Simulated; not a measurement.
# SiNO+ (quintet): one geometry, many settings

What do other methods and options give for SiNO+ (quintet) at this geometry, and how long do they take?

Program: an electronic-structure code, Gaussian basis. Level of theory: the settings change from run to run. These are calculated values, not measurements.

35 further runs of the same task are left out: 11 for a known fault of the program, 10 that didn't finish, 14 set aside as unsound or not needed. Runs told in other sessions of the task aren't counted.

**1. What is computed**

The geometry is a PBE0/def2-TZVP stationary point (not a proven minimum) of the parent state, kept for this charge and spin.

3 atoms, charge 1, spin multiplicity 5.

Atoms are counted from 1 here; the program's logs count them from 0.

Bond lengths: N1–O2 1.289 Å, O2–Si3 1.710 Å. Angles: N1–O2–Si3 128.1°.

**2. NEVPT2(8,6)/cc-pVDZ**

Input file in.yaml:

```yaml
crystal:
  periodic: [false, false, false]
  atoms:
    - {symbol: N, position_ang: [0.000000, -0.294753, 1.597255]}
    - {symbol: O, position_ang: [0.000000, 0.427443, 0.529787]}
    - {symbol: Si, position_ang: [0.000000, -0.096502, -1.098380]}
basis:
  gaussian: {orbitals: cc-pVDZ}
total_charge: 1
magnetization: {spin_polarized: false, initial_magnetization: 4}
correlation: {method: sc_nevpt2, electrons: valence, active_space: {window: {electrons: 8, orbitals: 6}, states: [{multiplicity: 5, weights: [0.5, 1, 1]}], root: 2}}
scf: {lower_state_search: off}
```

Started as:

```sh
$ dft run in.yaml --threads 1 --pin off --events-out ev --progress --plain --max-ram 2393MiB
```

The program printed:

```text
Functional definition: HF
  name "HF"
  cite "Fock, Z. Phys. 61, 126 (1930) doi:10.1007/BF01340294"
  parent pbe
  exchange = exact_x
  correlation = 0
these checks for a lower state are left out or cut short: stability, starts, cluster_reference, orbital_swaps, neighbouring_geometries, increment
842 factors; integrals over basis functions are off by at most 1.2e-7 eV
mean field evaluation 1: about -11361.2865 eV, gradient 4.1e1 eV
mean field evaluation 2: about -11361.4137 eV, gradient 4.1e1 eV
mean field evaluation 4: about -11366.0826 eV, gradient 1.5e1 eV
mean field evaluation 8: about -11367.1590 eV, gradient 9.8e-1 eV
mean field evaluation 16: about -11367.2012 eV, gradient 6.6e-6 eV
mean field -11367.20120997 eV, -417.7369395006 hartree, gradient 6.6e-6 eV, S^2 6.000000; 0 other end points of the search recorded, 0 dependent functions left out
reference -11367.20120997 eV, -417.7369395006 hartree; 16, 12 occupied and 30, 34 virtual orbitals, 842 factors
state -11365.67676930 eV, -417.6809173392 hartree
state -11364.90978138 eV, -417.6527310530 hartree
state -11364.71732556 eV, -417.6456584321 hartree
state -11365.67676930 eV, -417.6809173392 hartree; corrected -11375.14835838 eV, -418.0289918181 hartree
state -11364.90978138 eV, -417.6527310530 hartree; corrected -11372.79448100 eV, -417.9424884199 hartree
state -11364.71732556 eV, -417.6456584321 hartree; corrected -11373.90487807 eV, -417.9832947594 hartree
Total energy: -11373.90487807 eV, -417.9832947594 hartree
Checks for a lower state left out: stability, starts, cluster_reference, orbital_swaps, neighbouring_geometries, increment
```

It took 1.1 s on 1 thread of Arm Neoverse V1, shared host.

From the report: 8 determinants; active occupations (of the averaged states) 1.79, 1.60, 1.60, 1.01, 1.00, 1.00.

**3. HF (ROHF)/cc-pVDZ**

Input file in.yaml:

```yaml
crystal:
  periodic: [false, false, false]
  atoms:
    - {symbol: N, position_ang: [0.000000, -0.294753, 1.597255]}
    - {symbol: O, position_ang: [0.000000, 0.427443, 0.529787]}
    - {symbol: Si, position_ang: [0.000000, -0.096502, -1.098380]}
basis:
  gaussian: {orbitals: cc-pVDZ}
total_charge: 1
magnetization: {spin_polarized: false, initial_magnetization: 4}
hamiltonian: {xc: hf}
accuracy: high
output: {forces: true, orbitals: {seedname: orbitals}}
```

Launched as before.

The program printed, shortened:

```text
Functional definition: HF
  name "HF"
  cite "Fock, Z. Phys. 61, 126 (1930) doi:10.1007/BF01340294"
  parent pbe
[...]
944 factors; integrals over basis functions are off by at most 3.2e-9 eV
[...]
mean field -11367.20121006 eV, -417.7369395040 hartree, gradient 1.8e-8 eV, S^2 6.000000; 3 other end points of the search recorded, 0 dependent functions left out
[...]
reference -11367.20121006 eV, -417.7369395040 hartree; 16, 12 occupied and 30, 34 virtual orbitals, 944 factors
Total energy: -11367.20121006 eV, -417.7369395040 hartree
Atom 0 at     0.000000    -0.294753     1.597255 Å, force     0.000000    -1.677037     2.161504 eV/Å
Atom 1 at     0.000000     0.427443     0.529787 Å, force    -0.000000     0.972576    -4.787992 eV/Å
Atom 2 at     0.000000    -0.096502    -1.098380 Å, force     0.000000     0.704461     2.626488 eV/Å
Dipole moment:    -0.000000    -0.228464    -1.296522 e Å
```

It took 1.9 s on 1 thread of Arm Neoverse V1, shared host.

**4. MP2 on UHF/def2-SVP**

Input file in.yaml:

```yaml
crystal:
  periodic: [false, false, false]
  atoms:
    - {symbol: N, position_ang: [0.000000, -0.294753, 1.597255]}
    - {symbol: O, position_ang: [0.000000, 0.427443, 0.529787]}
    - {symbol: Si, position_ang: [0.000000, -0.096502, -1.098380]}
basis:
  gaussian: {orbitals: def2-SVP, point_charges: [{charge: 0.50, position_ang: [3.751, 0.925, -0.886]}]}
total_charge: 1
magnetization: {spin_polarized: true, initial_magnetization: 4}
correlation: {method: mp2, electrons: valence}
```

The command is unchanged.

The program printed, shortened:

```text
Functional definition: HF
  name "HF"
  cite "Fock, Z. Phys. 61, 126 (1930) doi:10.1007/BF01340294"
  parent pbe
[...]
436 factors; integrals over basis functions are off by at most 1.1e-3 eV
[...]
mean field -11359.89603092 eV, -417.4684791221 hartree, gradient 2.1e-6 eV, S^2 6.032667; 9 other end points of the search recorded, 0 dependent functions left out
7 core orbitals not correlated: weight in the atoms' cores, before any rotation towards them, 1.000 or more for the frozen orbitals, at most 0.000 for the correlated occupied ones
reference -11359.89603092 eV, -417.4684791221 hartree; 9, 5 occupied and 30, 34 virtual orbitals, 436 factors
second order -8.61995203 eV of doubles, -0.00000000 eV of singles
Total energy: -11368.51598295 eV, -417.7852565163 hartree
```

Wall time 1.3 s (1 thread of Arm Neoverse V1, shared host).

From the report: ⟨S²⟩ of the determinant 6.033 (pure quintet: 6.00).

**5. HF (UHF)/STO-3G**

Input file in.yaml:

```yaml
crystal:
  periodic: [false, false, false]
  atoms:
    - {symbol: N, position_ang: [0.000000, -0.294753, 1.597255]}
    - {symbol: O, position_ang: [0.000000, 0.427443, 0.529787]}
    - {symbol: Si, position_ang: [0.000000, -0.096502, -1.098380]}
basis:
  gaussian: {orbitals: STO-3G}
total_charge: 1
magnetization: {spin_polarized: true, initial_magnetization: 4}
hamiltonian: {xc: hf}
output: {orbitals: {seedname: orbitals}}
```

The command is unchanged.

The program printed, shortened:

```text
Functional definition: HF
  name "HF"
  cite "Fock, Z. Phys. 61, 126 (1930) doi:10.1007/BF01340294"
  parent pbe
[...]
236 factors; integrals over basis functions are off by at most 2.3e-5 eV
[...]
mean field -11233.26122675 eV, -412.8147359050 hartree, gradient 3.4e-6 eV, S^2 6.260607; 7 other end points of the search recorded, 0 dependent functions left out
reference -11233.26122675 eV, -412.8147359050 hartree; 16, 12 occupied and 3, 7 virtual orbitals, 236 factors
Total energy: -11233.26122675 eV, -412.8147359050 hartree
```

It took 0.39 s on 1 thread of Arm Neoverse V1, shared host.

From the report: ⟨S²⟩ of the determinant 6.261 (pure quintet: 6.00).

**6. MP2 on UHF/STO-3G**

in.yaml, as its differences from that of step 5:

```diff
@@ -10,3 +10,2 @@
 magnetization: {spin_polarized: true, initial_magnetization: 4}
-hamiltonian: {xc: hf}
-output: {orbitals: {seedname: orbitals}}
+correlation: {method: mp2, electrons: outside_noble_gas}
```

Same command.

The program printed, shortened:

```text
Functional definition: HF
  name "HF"
  cite "Fock, Z. Phys. 61, 126 (1930) doi:10.1007/BF01340294"
  parent pbe
[...]
236 factors; integrals over basis functions are off by at most 2.3e-5 eV
[...]
mean field -11233.26122675 eV, -412.8147359050 hartree, gradient 2.0e-6 eV, S^2 6.260607; 25 other end points of the search recorded, 0 dependent functions left out
7 core orbitals not correlated: weight in the atoms' cores, before any rotation towards them, 1.000 or more for the frozen orbitals, at most 0.000 for the correlated occupied ones
reference -11233.26122675 eV, -412.8147359050 hartree; 9, 5 occupied and 3, 7 virtual orbitals, 236 factors
second order -2.34593251 eV of doubles, -0.00000000 eV of singles
Total energy: -11235.60715926 eV, -412.9009473346 hartree
```

Wall time 0.63 s (1 thread of Arm Neoverse V1, shared host).

From the report: ⟨S²⟩ of the determinant 6.261 (pure quintet: 6.00).

**7. NEVPT2(10,7)/cc-pVDZ**

Input file in.yaml:

```yaml
crystal:
  periodic: [false, false, false]
  atoms:
    - {symbol: N, position_ang: [0.000000, -0.294753, 1.597255]}
    - {symbol: O, position_ang: [0.000000, 0.427443, 0.529787]}
    - {symbol: Si, position_ang: [0.000000, -0.096502, -1.098380]}
basis:
  gaussian: {orbitals: cc-pVDZ}
total_charge: 1
magnetization: {spin_polarized: false, initial_magnetization: 4}
correlation: {method: sc_nevpt2, electrons: valence, active_space: {window: {electrons: 10, orbitals: 7}, states: [{multiplicity: 5, weights: [1, 1]}], root: 0}}
```

Same command.

The program printed, shortened:

```text
Functional definition: HF
  name "HF"
  cite "Fock, Z. Phys. 61, 126 (1930) doi:10.1007/BF01340294"
  parent pbe
[...]
842 factors; integrals over basis functions are off by at most 1.2e-7 eV
[...]
mean field -11367.20120997 eV, -417.7369395006 hartree, gradient 6.6e-6 eV, S^2 6.000000; 13 other end points of the search recorded, 0 dependent functions left out
reference -11367.20120997 eV, -417.7369395006 hartree; 16, 12 occupied and 30, 34 virtual orbitals, 842 factors
state -11366.37821747 eV, -417.7066950842 hartree
state -11364.76227655 eV, -417.6473103506 hartree
state -11366.37821747 eV, -417.7066950842 hartree; corrected -11375.65167978 eV, -418.0474885384 hartree
state -11364.76227655 eV, -417.6473103506 hartree; corrected -11373.54914118 eV, -417.9702216700 hartree
state -11366.25965173 eV, -417.7023378734 hartree
state -11364.69137711 eV, -417.6447048443 hartree
state -11366.25965173 eV, -417.7023378734 hartree; corrected -11375.52438270 eV, -418.0428104570 hartree
state -11364.69137711 eV, -417.6447048443 hartree; corrected -11372.46928970 eV, -417.9305378598 hartree
state -11366.37821747 eV, -417.7066950842 hartree; corrected -11375.65167978 eV, -418.0474885384 hartree
state -11364.76227655 eV, -417.6473103506 hartree; corrected -11373.54914118 eV, -417.9702216700 hartree
Total energy: -11375.65167978 eV, -418.0474885384 hartree
```

Wall time 9 s (1 thread of Arm Neoverse V1, shared host).

From the report: 20 determinants; active occupations (of the averaged states) 1.99, 1.99, 1.51, 1.50, 1.01, 1.01, 1.00.

**8. BCCD on UHF/STO-3G**

Input file in.yaml:

```yaml
crystal:
  periodic: [false, false, false]
  atoms:
    - {symbol: N, position_ang: [0.000000, -0.294753, 1.597255]}
    - {symbol: O, position_ang: [0.000000, 0.427443, 0.529787]}
    - {symbol: Si, position_ang: [0.000000, -0.096502, -1.098380]}
basis:
  gaussian: {orbitals: STO-3G}
total_charge: 1
magnetization: {spin_polarized: true, initial_magnetization: 4}
correlation: {method: bccd, electrons: all}
```

The command is unchanged.

The program printed, shortened:

```text
Functional definition: HF
  name "HF"
  cite "Fock, Z. Phys. 61, 126 (1930) doi:10.1007/BF01340294"
  parent pbe
[...]
236 factors; integrals over basis functions are off by at most 2.3e-5 eV
[...]
mean field -11233.26122675 eV, -412.8147359050 hartree, gradient 2.0e-6 eV, S^2 6.260607; 28 other end points of the search recorded, 0 dependent functions left out
determinant -11233.26122675 eV, -412.8147359050 hartree, with singles and doubles -11236.54874581 eV, -412.9355500022 hartree
determinant -11233.26010493 eV, -412.8146946790 hartree, with singles and doubles -11236.44763055 eV, -412.9318340849 hartree
determinant -11233.25550483 eV, -412.8145256284 hartree, with singles and doubles -11236.50551357 eV, -412.9339612469 hartree
determinant -11232.78507026 eV, -412.7972374768 hartree, with singles and doubles -11235.44578481 eV, -412.8950169330 hartree
[...]
determinant -11231.40821304 eV, -412.7466389072 hartree, with singles and doubles -11234.26439417 eV, -412.8516016280 hartree
determinant -11233.26122675 eV, -412.8147359050 hartree, with singles and doubles -11236.56021268 eV, -412.9359714019 hartree
determinant -11233.26010493 eV, -412.8146946790 hartree, with singles and doubles -11236.48178668 eV, -412.9330892998 hartree
determinant -11233.25550483 eV, -412.8145256284 hartree, with singles and doubles -11236.52347356 eV, -412.9346212642 hartree
reference -11233.26122675 eV, -412.8147359050 hartree; 16, 12 occupied and 3, 7 virtual orbitals, 236 factors
second order -2.40852543 eV of doubles, -0.00000000 eV of singles
cycle   1  -3.25384040 eV  change    4.5e-2 eV  update   3.0e-2
[...]
cycle  13  -3.20930882 eV  change    7.7e-6 eV  update   2.1e-5
WARN: the results are in doubt because among natural orbitals full CI differs from the method by -0.179 eV
Total energy: -11236.47053557 eV, -412.9326758288 hartree
In doubt: among natural orbitals full CI differs from the method by -0.179 eV
```

Wall time 3.8 s (1 thread of Arm Neoverse V1, shared host).

From the report: ⟨S²⟩ of the determinant 6.261 (pure quintet: 6.00); correlation -3.2093 eV; largest double amplitude 0.13. The program marks this result as in doubt; its last lines say why.

**9. MRCISD+Q(8,8)/STO-3G**

in.yaml, as its differences from that of step 8:

```diff
@@ -9,3 +9,3 @@
 total_charge: 1
-magnetization: {spin_polarized: true, initial_magnetization: 4}
-correlation: {method: bccd, electrons: all}
+magnetization: {spin_polarized: false, initial_magnetization: 4}
+correlation: {method: fic_mrcisd_q, electrons: outside_noble_gas, active_space: {window: {electrons: 8, orbitals: 8}}}
```

Launched as before.

The program printed, shortened:

```text
Functional definition: HF
  name "HF"
  cite "Fock, Z. Phys. 61, 126 (1930) doi:10.1007/BF01340294"
  parent pbe
[...]
236 factors; integrals over basis functions are off by at most 2.3e-5 eV
[...]
mean field -11233.10139585 eV, -412.8088622277 hartree, gradient 2.7e-6 eV, S^2 6.000000; 14 other end points of the search recorded, 0 dependent functions left out
reference -11233.10139585 eV, -412.8088622277 hartree; 16, 12 occupied and 3, 7 virtual orbitals, 236 factors
state -11234.93645007 eV, -412.8762992267 hartree
contracted CI cycle   1: correlation 0.00000000 eV, 0.0000000000 hartree, residual 7.69e0 eV
contracted CI cycle   2: correlation -1.33157343 eV, -0.0489344209 hartree, residual 2.27e0 eV
contracted CI cycle   3: correlation -1.48782808 eV, -0.0546766736 hartree, residual 8.07e-1 eV
contracted CI cycle   4: correlation -1.50773259 eV, -0.0554081508 hartree, residual 3.78e-1 eV
[...]
contracted CI cycle   7: correlation -1.64242513 eV, -0.0603580104 hartree, residual 4.12e-2 eV
contracted CI cycle   8: correlation -1.64247180 eV, -0.0603597253 hartree, residual 1.61e-2 eV
contracted CI cycle   9: correlation -1.64247817 eV, -0.0603599595 hartree, residual 6.11e-3 eV
contracted CI cycle  10: correlation -1.64247907 eV, -0.0603599926 hartree, residual 2.17e-3 eV
contracted CI cycle  11: correlation -1.64247919 eV, -0.0603599969 hartree, residual 7.66e-4 eV
state -11234.91004489 eV, -412.8753288542 hartree; corrected -11236.61874402 eV, -412.9381223892 hartree
state -11234.91004489 eV, -412.8753288542 hartree; corrected -11236.61874402 eV, -412.9381223892 hartree
the orbitals are reached from a further start. From the first start the search ends at -11234.93636600 eV, -412.8762961371 hartree
WARN: the results are in doubt because another end's mean lies 0.026 eV lower, and its corrected mean 0.066 eV higher
Total energy: -11236.61874402 eV, -412.9381223892 hartree
In doubt: another end's mean lies 0.026 eV lower, and its corrected mean 0.066 eV higher
```

Run time: 5.5 s. Hardware: 1 thread of Arm Neoverse V1, shared host.

From the report: 394 determinants; active occupations 1.94, 1.90, 1.02, 1.00, 1.00, 0.98, 0.13, 0.03. Mind the lines of doubt at the end of the log.

**10. NEVPT2(8,7)/6-31G**

Input file in.yaml:

```yaml
crystal:
  periodic: [false, false, false]
  atoms:
    - {symbol: N, position_ang: [0.000000, -0.294753, 1.597255]}
    - {symbol: O, position_ang: [0.000000, 0.427443, 0.529787]}
    - {symbol: Si, position_ang: [0.000000, -0.096502, -1.098380]}
basis:
  gaussian: {orbitals: 6-31G}
total_charge: 1
magnetization: {spin_polarized: false, initial_magnetization: 4}
correlation: {method: sc_nevpt2, electrons: outside_noble_gas, active_space: {window: {electrons: 8, orbitals: 7}, states: [{multiplicity: 5, weights: [1, 1, 1]}]}}
output: {forces: true}
```

Same command.

The program printed, shortened:

```text
Functional definition: HF
  name "HF"
  cite "Fock, Z. Phys. 61, 126 (1930) doi:10.1007/BF01340294"
  parent pbe
[...]
639 factors; integrals over basis functions are off by at most 3.6e-8 eV
[...]
mean field -11364.46627835 eV, -417.6364326175 hartree, gradient 4.1e-6 eV, S^2 6.000000; 14 other end points of the search recorded, 0 dependent functions left out
reference -11364.46627835 eV, -417.6364326175 hartree; 16, 12 occupied and 15, 19 virtual orbitals, 639 factors
state -11365.08898437 eV, -417.6593166414 hartree
state -11364.20161312 eV, -417.6267063495 hartree
state -11363.19593261 eV, -417.5897482726 hartree
state -11365.08898437 eV, -417.6593166414 hartree; corrected -11370.25873610 eV, -417.8493015137 hartree
state -11364.20161312 eV, -417.6267063495 hartree; corrected -11369.32046114 eV, -417.8148205449 hartree
state -11363.19593261 eV, -417.5897482726 hartree; corrected -11368.41016327 eV, -417.7813677150 hartree
[...]
Total energy: -11369.32978684 eV, -417.8151632579 hartree
Atom 0 at     0.000000    -0.294753     1.597255 Å, force     0.000000    -0.608863     1.312621 eV/Å
Atom 1 at     0.000000     0.427443     0.529787 Å, force    -0.000000     0.528864    -0.992400 eV/Å
Atom 2 at     0.000000    -0.096502    -1.098380 Å, force     0.000000     0.079999    -0.320221 eV/Å
Dipole moment:     0.000000    -0.314441    -1.100474 e Å
```

Wall time 3.4 s (1 thread of Arm Neoverse V1, shared host).

From the report: 72 determinants; active occupations (of the averaged states) 1.93, 1.86, 1.06, 1.00, 0.74, 0.73, 0.67.

**11. The runs in one table**

Where basis and cores are those of an earlier UCCSDT(Q)/cc-pVDZ run (-11377.3122 eV), and the records show the same count of frozen orbitals and kind of state, the miss against it is given; a blank cell means that this couldn't be shown. † marks a result that the program doubts.

```tsv
level	correlated	functions	energy (eV)	from UCCSDT(Q) (meV)	time
NEVPT2(8,6)/cc-pVDZ (excited root 2 of an average)	valence	46	-11373.9049		1.1 s
HF (ROHF)/cc-pVDZ		46	-11367.2012	10111.0	1.9 s
MP2 on UHF/def2-SVP (beside a point charge)	valence	46	-11368.5160		1.3 s
HF (UHF)/STO-3G		19	-11233.2612		0.39 s
MP2 on UHF/STO-3G	outside noble gas	19	-11235.6072		0.63 s
NEVPT2(10,7)/cc-pVDZ (lowest root of an average)	valence	46	-11375.6517		9 s
BCCD on UHF/STO-3G †	all	19	-11236.4705		3.8 s
MRCISD+Q(8,8)/STO-3G †	outside noble gas	19	-11236.6187		5.5 s
NEVPT2(8,7)/6-31G (mean of several states)	outside noble gas	31	-11369.3298		3.4 s
```

**12. What came out**

| quantity | value |
| --- | --- |
| runs | 9 |
| quickest | HF (UHF)/STO-3G, 0.39 s |
| slowest | NEVPT2(10,7)/cc-pVDZ (lowest root of an average), 9 s |

Total energies in different bases, with other cores or another treatment of relativity can't be set against each other. NEVPT2(10,7)/cc-pVDZ (lowest root of an average) took 23 times as long as HF (UHF)/STO-3G; the jobs differ in more than the method. Hartree-Fock, CASSCF and CASCI lack dynamic correlation by design.
